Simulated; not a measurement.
# CH₃Al (singlet): r2SCAN, PBE0 over a scan of the distance Al1–H3, cc-pVDZ, part 2 of 3

Gaussian basis; cc-pVDZ, all electrons in the functionals. The steps go on from the part before.

### 11 r2SCAN, 4.240 Å

The input, in.yaml:

```yaml
crystal:
  periodic: [false, false, false]
  atoms:
    - {symbol: Al, position_ang: [0.000000, -0.057694, 0.538278]}
    - {symbol: C, position_ang: [0.000000, -0.057694, -1.306769]}
    - {symbol: H, position_ang: [0.000000, 3.779761, 2.341480]}
    - {symbol: H, position_ang: [0.000000, -1.490170, 1.211392]}
    - {symbol: H, position_ang: [0.000000, -0.057694, -2.390458]}
basis:
  gaussian: {orbitals: cc-pVDZ}
magnetization: {spin_polarized: true, initial_magnetization: 0}
hamiltonian: {xc: {name: r2SCAN}}
```

Command:

```console
dft run in.yaml --threads 1 --pin off --events-out ev --progress --plain --max-ram 2393MiB
```

The log of the run (excerpt; [...] marks lines left out):

```text
Functional definition: r2SCAN
  name "r2SCAN"
  cite "Furness, Kaplan, Ning, Perdew & Sun, J. Phys. Chem. Lett. 11, 8208 (2020) doi:10.1021/acs.jpclett.0c02405"
  cite "Furness, Kaplan, Ning, Perdew & Sun, J. Phys. Chem. Lett. 11, 9248 (2020) doi:10.1021/acs.jpclett.0c03077"
  parent r2scan
[...]
607 factors; their error is unknown
[...]
mean field -7674.05296907 eV, -282.0162449532 hartree, gradient 8.5e-6 eV, S^2 1.652149; 11 other end points of the search recorded, 0 dependent functions left out
reference -7674.05298584 eV, -282.0162455697 hartree; 11, 11 occupied and 36, 36 virtual orbitals, 607 factors
Total energy: -7674.05298584 eV, -282.0162455697 hartree
```

It took 19 s on 1 thread of Arm Neoverse V1, shared host.

From the report: ⟨S²⟩ of the determinant 1.652 (pure singlet: 0.00). The determinant is far from a pure spin state, so its energy mixes those of several spin states (harmless only where they are near-degenerate, as at dissociation).

From 1.583 Å: +288.4 kJ/mol.

### 12 r2SCAN, 5.477 Å

The input, in.yaml:

```yaml
crystal:
  periodic: [false, false, false]
  atoms:
    - {symbol: Al, position_ang: [0.000000, -0.084552, 0.525658]}
    - {symbol: C, position_ang: [0.000000, -0.084552, -1.319389]}
    - {symbol: H, position_ang: [0.000000, 4.872463, 2.854935]}
    - {symbol: H, position_ang: [0.000000, -1.517028, 1.198772]}
    - {symbol: H, position_ang: [0.000000, -0.084552, -2.403078]}
basis:
  gaussian: {orbitals: cc-pVDZ}
magnetization: {spin_polarized: true, initial_magnetization: 0}
hamiltonian: {xc: {name: r2SCAN}}
output: {forces: true}
```

Launched as before.

The log of the run:

```text
Functional definition: r2SCAN
  name "r2SCAN"
  cite "Furness, Kaplan, Ning, Perdew & Sun, J. Phys. Chem. Lett. 11, 8208 (2020) doi:10.1021/acs.jpclett.0c02405"
  cite "Furness, Kaplan, Ning, Perdew & Sun, J. Phys. Chem. Lett. 11, 9248 (2020) doi:10.1021/acs.jpclett.0c03077"
  parent r2scan
  parameter k0 = 0.174
  parameter k1 = 0.065
  parameter a1 = 4.9479
  exchange = r2scan_x(k0 = k0, k1 = k1, a1 = a1)
  correlation = r2scan_c
607 factors; their error is unknown
mean field evaluation 1: about -7639.8154 eV, gradient 5.7e1 eV
mean field evaluation 2: about -7502.7459 eV, gradient 8.9e1 eV
mean field evaluation 4: about -7658.5894 eV, gradient 2.3e1 eV
mean field evaluation 8: about -7661.1690 eV, gradient 2.3e1 eV
mean field evaluation 16: about -7671.6467 eV, gradient 6.0e-4 eV
mean field evaluation 32: about -7673.8616 eV, gradient 4.9e-5 eV
mean field evaluation 64: about -7657.9307 eV, gradient 2.2e1 eV
mean field evaluation 96: about -7673.1746 eV, gradient 2.8e-1 eV
mean field evaluation 128: about -7671.6502 eV, gradient 3.3e-1 eV
mean field evaluation 160: about -7673.3433 eV, gradient 5.0e-3 eV
mean field -7674.06217673 eV, -282.0165833287 hartree, gradient 3.2e-6 eV, S^2 1.656547; 11 other end points of the search recorded, 0 dependent functions left out
the calculation of the forces begins
reference -7674.06219439 eV, -282.0165839776 hartree; 11, 11 occupied and 36, 36 virtual orbitals, 607 factors
Total energy: -7674.06219439 eV, -282.0165839776 hartree
Atom 0 at     0.000000    -0.084552     0.525658 Å, force     0.000000     0.145937     0.158090 eV/Å
Atom 1 at     0.000000    -0.084552    -1.319389 Å, force     0.000000    -0.526384    -0.018246 eV/Å
Atom 2 at     0.000000     4.872463     2.854935 Å, force    -0.000000     0.000520     0.000225 eV/Å
Atom 3 at     0.000000    -1.517028     1.198772 Å, force    -0.000000    -0.063136     0.257465 eV/Å
Atom 4 at     0.000000    -0.084552    -2.403078 Å, force    -0.000000     0.443063    -0.397535 eV/Å
Dipole moment:    -0.000000     0.077568     0.013542 e Å
```

It took 25 s on 1 thread of Arm Neoverse V1, shared host.

From the report: ⟨S²⟩ of the determinant 1.657 (pure singlet: 0.00). The determinant is far from a pure spin state, so its energy mixes those of several spin states (harmless only where they are near-degenerate, as at dissociation).

From 1.583 Å: +287.6 kJ/mol.

### 13 PBE0, 1.282 Å

The input, in.yaml:

```yaml
crystal:
  periodic: [false, false, false]
  atoms:
    - {symbol: Al, position_ang: [0.000000, 0.006530, 0.568456]}
    - {symbol: C, position_ang: [0.000000, 0.006530, -1.276591]}
    - {symbol: H, position_ang: [0.000000, 1.166817, 1.113670]}
    - {symbol: H, position_ang: [0.000000, -1.425946, 1.241570]}
    - {symbol: H, position_ang: [0.000000, 0.006530, -2.360280]}
basis:
  gaussian: {orbitals: cc-pVDZ}
magnetization: {spin_polarized: true, initial_magnetization: 0}
hamiltonian: {xc: {name: PBE0}}
output: {forces: true, orbitals: {seedname: orbitals}}
```

Same command.

The log of the run:

```text
Functional definition: PBE0
  name "PBE0"
  cite "Adamo & Barone, J. Chem. Phys. 110, 6158 (1999) doi:10.1063/1.478522"
  cite "Perdew, Burke & Ernzerhof, Phys. Rev. Lett. 77, 3865 (1996) doi:10.1103/PhysRevLett.77.3865"
  parent pbe
  parameter a = 0.25
  parameter kappa = 0.804
  parameter beta = 0.06672455060314922
  exchange = (1 - a)*pbe_x(kappa = kappa, mu = beta*pi^2/3) + a*exact_x
  correlation = pbe_c(beta = beta)
443 factors; integrals over basis functions are off by at most 8.5e-4 eV
mean field evaluation 1: about -7670.5181 eV, gradient 1.6e1 eV
mean field evaluation 2: about -7668.7701 eV, gradient 2.2e1 eV
mean field evaluation 4: about -7672.1292 eV, gradient 4.2e-1 eV
mean field evaluation 8: about -7672.1816 eV, gradient 1.7e-2 eV
mean field evaluation 16: about -7672.1816 eV, gradient 3.6e-5 eV
mean field evaluation 32: about -7670.5181 eV, gradient 1.6e1 eV
mean field -7672.83975811 eV, -281.9716602729 hartree, gradient 5.1e-7 eV, S^2 0.931622; 4 other end points of the search recorded, 0 dependent functions left out
the calculation of the forces begins
reference -7672.83978697 eV, -281.9716613337 hartree; 11, 11 occupied and 36, 36 virtual orbitals, 443 factors
Total energy: -7672.83978697 eV, -281.9716613337 hartree
Atom 0 at     0.000000     0.006530     0.568456 Å, force     0.000000    -6.635520    -2.545037 eV/Å
Atom 1 at     0.000000     0.006530    -1.276591 Å, force     0.000000    -0.038520    -0.766706 eV/Å
Atom 2 at     0.000000     1.166817     1.113670 Å, force    -0.000000     6.821898     3.478796 eV/Å
Atom 3 at     0.000000    -1.425946     1.241570 Å, force     0.000000    -0.133021     0.203858 eV/Å
Atom 4 at     0.000000     0.006530    -2.360280 Å, force    -0.000000    -0.014837    -0.370910 eV/Å
Dipole moment:    -0.000000     0.072929    -0.072475 e Å
```

It took 5.5 s on 1 thread of Arm Neoverse V1, shared host.

From the report: ⟨S²⟩ of the determinant 0.932 (pure singlet: 0.00). The determinant is far from a pure spin state, so its energy mixes those of several spin states (harmless only where they are near-degenerate, as at dissociation).

### 14 PBE0, 1.397 Å

The input, in.yaml:

```yaml
crystal:
  periodic: [false, false, false]
  atoms:
    - {symbol: Al, position_ang: [0.000000, 0.004033, 0.567283]}
    - {symbol: C, position_ang: [0.000000, 0.004033, -1.277764]}
    - {symbol: H, position_ang: [0.000000, 1.268402, 1.161404]}
    - {symbol: H, position_ang: [0.000000, -1.428443, 1.240397]}
    - {symbol: H, position_ang: [0.000000, 0.004033, -2.361453]}
basis:
  gaussian: {orbitals: cc-pVDZ}
magnetization: {spin_polarized: true, initial_magnetization: 0}
hamiltonian: {xc: {name: PBE0}}
output: {orbitals: {seedname: orbitals}}
```

The command is unchanged.

The log of the run (excerpt; [...] marks lines left out):

```text
Functional definition: PBE0
  name "PBE0"
  cite "Adamo & Barone, J. Chem. Phys. 110, 6158 (1999) doi:10.1063/1.478522"
  cite "Perdew, Burke & Ernzerhof, Phys. Rev. Lett. 77, 3865 (1996) doi:10.1103/PhysRevLett.77.3865"
  parent pbe
[...]
443 factors; integrals over basis functions are off by at most 8.5e-4 eV
[...]
mean field -7673.47895279 eV, -281.9951502441 hartree, gradient 7.3e-6 eV, S^2 0.932411; 4 other end points of the search recorded, 0 dependent functions left out
reference -7673.47898154 eV, -281.9951513008 hartree; 11, 11 occupied and 36, 36 virtual orbitals, 443 factors
Total energy: -7673.47898154 eV, -281.9951513008 hartree
```

It took 3.9 s on 1 thread of Arm Neoverse V1, shared host.

From the report: ⟨S²⟩ of the determinant 0.932 (pure singlet: 0.00). The determinant is far from a pure spin state, so its energy mixes those of several spin states (harmless only where they are near-degenerate, as at dissociation).

Orbitals, density, ELF and potential are computed afterwards from the orbital file.

Frontier orbitals at PBE0/cc-pVDZ (alpha spin), with the share of their density that lies nearest to each atom:

```
orbital  energy (eV)                     lies on
 HOMO-1        -8.86  H4 59 %; H3 21 %; Al1 11 %
   HOMO        -6.81    C2 75 %; H5 9 %; Al1 8 %
   LUMO        -2.69   C2 65 %; Al1 15 %; H5 8 %
```

ELF in a plane through or near 5 of the atoms.

Ten even steps from '0' (0.00) to '9' (1.00):
```
0000000000000000000000000000
0000000000000000000000000000
0000000000000000132200000000
0000000000000005899962000000
0000000000000018999997000000
0000000000000029999999400000
0000000011222129999999610000
0000146644456327999999510000
0000589997568511168987200000
0000799996338417812431000000
0000799997128326721310000000
0000479986478303237841000000
0000013333465227999996100000
0000000011221149999998100000
0000000000000049999997000000
0000000000000039999983000000
0000000000000027999830000000
0000000000000001221100000000
0000000000000000000000000000
0000000000000000000000000000
```
The map spans 9.7 Å across and 7.9 Å up, centred on the molecule. Atoms in the plane (x, y in Å): Al1 (0.7, -0.1), C2 (-1.1, 0.0), H3 (1.2, -1.4), H4 (1.4, 1.3), H5 (-2.2, 0.1).

On the surface of density 0.002 e/bohr³ the electrostatic potential runs from -0.44 to 2.58 V.

The spin density lies nearest to C2 81 % (both signs); H5 9 % (both signs).

### 15 PBE0, 1.583 Å

The input, in.yaml:

```yaml
crystal:
  periodic: [false, false, false]
  atoms:
    - {symbol: Al, position_ang: [0.000000, 0.000000, 0.565388]}
    - {symbol: C, position_ang: [0.000000, 0.000000, -1.279659]}
    - {symbol: H, position_ang: [0.000000, 1.432477, 1.238502]}
    - {symbol: H, position_ang: [0.000000, -1.432476, 1.238502]}
    - {symbol: H, position_ang: [0.000000, 0.000000, -2.363348]}
basis:
  gaussian: {orbitals: cc-pVDZ}
magnetization: {spin_polarized: true, initial_magnetization: 0}
hamiltonian: {xc: {name: PBE0}}
output: {orbitals: {seedname: orbitals}}
```

Launched as before.

The log of the run (excerpt; [...] marks lines left out):

```text
Functional definition: PBE0
  name "PBE0"
  cite "Adamo & Barone, J. Chem. Phys. 110, 6158 (1999) doi:10.1063/1.478522"
  cite "Perdew, Burke & Ernzerhof, Phys. Rev. Lett. 77, 3865 (1996) doi:10.1103/PhysRevLett.77.3865"
  parent pbe
[...]
443 factors; integrals over basis functions are off by at most 8.6e-4 eV
[...]
mean field -7673.80162276 eV, -282.0070081470 hartree, gradient 7.4e-6 eV, S^2 0.934083; 4 other end points of the search recorded, 0 dependent functions left out
reference -7673.80165144 eV, -282.0070092010 hartree; 11, 11 occupied and 36, 36 virtual orbitals, 443 factors
Total energy: -7673.80165144 eV, -282.0070092010 hartree
```

It took 3.9 s on 1 thread of Arm Neoverse V1, shared host.

From the report: ⟨S²⟩ of the determinant 0.934 (pure singlet: 0.00). The determinant is far from a pure spin state, so its energy mixes those of several spin states (harmless only where they are near-degenerate, as at dissociation).

### 16 PBE0, 1.698 Å

The input, in.yaml:

```yaml
crystal:
  periodic: [false, false, false]
  atoms:
    - {symbol: Al, position_ang: [0.000000, -0.002502, 0.564212]}
    - {symbol: C, position_ang: [0.000000, -0.002502, -1.280835]}
    - {symbol: H, position_ang: [0.000000, 1.534290, 1.286343]}
    - {symbol: H, position_ang: [0.000000, -1.434978, 1.237326]}
    - {symbol: H, position_ang: [0.000000, -0.002502, -2.364524]}
basis:
  gaussian: {orbitals: cc-pVDZ}
magnetization: {spin_polarized: true, initial_magnetization: 0}
hamiltonian: {xc: {name: PBE0}}
output: {orbitals: {seedname: orbitals}}
```

Same command.

The log of the run (excerpt; [...] marks lines left out):

```text
Functional definition: PBE0
  name "PBE0"
  cite "Adamo & Barone, J. Chem. Phys. 110, 6158 (1999) doi:10.1063/1.478522"
  cite "Perdew, Burke & Ernzerhof, Phys. Rev. Lett. 77, 3865 (1996) doi:10.1103/PhysRevLett.77.3865"
  parent pbe
[...]
443 factors; integrals over basis functions are off by at most 9.5e-4 eV
[...]
mean field -7673.73969003 eV, -282.0047321610 hartree, gradient 3.4e-6 eV, S^2 0.935310; 4 other end points of the search recorded, 0 dependent functions left out
reference -7673.73971875 eV, -282.0047332164 hartree; 11, 11 occupied and 36, 36 virtual orbitals, 443 factors
Total energy: -7673.73971875 eV, -282.0047332164 hartree
```

Run time: 4.1 s. Hardware: 1 thread of Arm Neoverse V1, shared host.

From the report: ⟨S²⟩ of the determinant 0.935 (pure singlet: 0.00). The determinant is far from a pure spin state, so its energy mixes those of several spin states (harmless only where they are near-degenerate, as at dissociation).

From 1.583 Å: +6.0 kJ/mol.

### 17 PBE0, 1.906 Å

The input, in.yaml:

```yaml
crystal:
  periodic: [false, false, false]
  atoms:
    - {symbol: Al, position_ang: [0.000000, -0.007019, 0.562090]}
    - {symbol: C, position_ang: [0.000000, -0.007019, -1.282957]}
    - {symbol: H, position_ang: [0.000000, 1.718026, 1.372680]}
    - {symbol: H, position_ang: [0.000000, -1.439495, 1.235204]}
    - {symbol: H, position_ang: [0.000000, -0.007019, -2.366646]}
basis:
  gaussian: {orbitals: cc-pVDZ}
magnetization: {spin_polarized: true, initial_magnetization: 0}
hamiltonian: {xc: {name: PBE0}}
output: {orbitals: {seedname: orbitals}}
```

Same command.

The log of the run (excerpt; [...] marks lines left out):

```text
Functional definition: PBE0
  name "PBE0"
  cite "Adamo & Barone, J. Chem. Phys. 110, 6158 (1999) doi:10.1063/1.478522"
  cite "Perdew, Burke & Ernzerhof, Phys. Rev. Lett. 77, 3865 (1996) doi:10.1103/PhysRevLett.77.3865"
  parent pbe
[...]
443 factors; integrals over basis functions are off by at most 1.1e-3 eV
[...]
mean field -7673.36493037 eV, -281.9909599975 hartree, gradient 1.6e-6 eV, S^2 0.937670; 4 other end points of the search recorded, 0 dependent functions left out
reference -7673.36495918 eV, -281.9909610561 hartree; 11, 11 occupied and 36, 36 virtual orbitals, 443 factors
Total energy: -7673.36495918 eV, -281.9909610561 hartree
```

Wall time 4.5 s (1 thread of Arm Neoverse V1, shared host).

From the report: ⟨S²⟩ of the determinant 0.938 (pure singlet: 0.00). The determinant is far from a pure spin state, so its energy mixes those of several spin states (harmless only where they are near-degenerate, as at dissociation).

From 1.583 Å: +42.1 kJ/mol.

### 18 PBE0, 2.231 Å

The input, in.yaml:

```yaml
crystal:
  periodic: [false, false, false]
  atoms:
    - {symbol: Al, position_ang: [0.000000, -0.014075, 0.558774]}
    - {symbol: C, position_ang: [0.000000, -0.014075, -1.286273]}
    - {symbol: H, position_ang: [0.000000, 2.005114, 1.507582]}
    - {symbol: H, position_ang: [0.000000, -1.446551, 1.231888]}
    - {symbol: H, position_ang: [0.000000, -0.014075, -2.369962]}
basis:
  gaussian: {orbitals: cc-pVDZ}
magnetization: {spin_polarized: true, initial_magnetization: 0}
hamiltonian: {xc: {name: PBE0}}
output: {orbitals: {seedname: orbitals}}
```

The command is unchanged.

The log of the run (excerpt; [...] marks lines left out):

```text
Functional definition: PBE0
  name "PBE0"
  cite "Adamo & Barone, J. Chem. Phys. 110, 6158 (1999) doi:10.1063/1.478522"
  cite "Perdew, Burke & Ernzerhof, Phys. Rev. Lett. 77, 3865 (1996) doi:10.1103/PhysRevLett.77.3865"
  parent pbe
[...]
443 factors; integrals over basis functions are off by at most 1.0e-3 eV
[...]
mean field -7672.51668121 eV, -281.9597874160 hartree, gradient 2.6e-6 eV, S^2 0.941354; 4 other end points of the search recorded, 0 dependent functions left out
reference -7672.51671003 eV, -281.9597884751 hartree; 11, 11 occupied and 36, 36 virtual orbitals, 443 factors
Total energy: -7672.51671003 eV, -281.9597884751 hartree
```

Run time: 4.4 s. Hardware: 1 thread of Arm Neoverse V1, shared host.

From the report: ⟨S²⟩ of the determinant 0.941 (pure singlet: 0.00). The determinant is far from a pure spin state, so its energy mixes those of several spin states (harmless only where they are near-degenerate, as at dissociation).

From 1.583 Å: +124.0 kJ/mol.

(Part 2 of 3 ends here.)
